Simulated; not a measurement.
System: rock-salt RbF. Method: HSE06 (plane waves, PAW).

Run with plane-wave cutoff 460 eV, 8×8×8 k mesh, Fermi–Dirac smearing 0.01 eV, scalar-relativistic PAW data made under PBE.

Properties against volume:

```tsv
V (Å³/atom)	P (GPa)	direct gap at Γ (eV)	smallest gap on the k mesh (eV)
21.856	1.59	7.906	7.737
22.431	0.74	7.766	7.631
23.209	-0.21	7.589	7.493
23.582	-0.61	7.508	7.430
24.157	-1.15	7.388	7.334
```

The fundamental gap (7.53 eV at the equilibrium volume, on the SCF mesh) lies elsewhere than Γ–Γ.

Measured, for comparison: band gap 10.3 eV (temperature not stated, no zero-point or thermal correction; as tabulated in Aguado et al. (1998), arXiv:cond-mat/9809176).

Spin–orbit coupling is not included.

The program is a quantum-chemistry and plane-wave code.
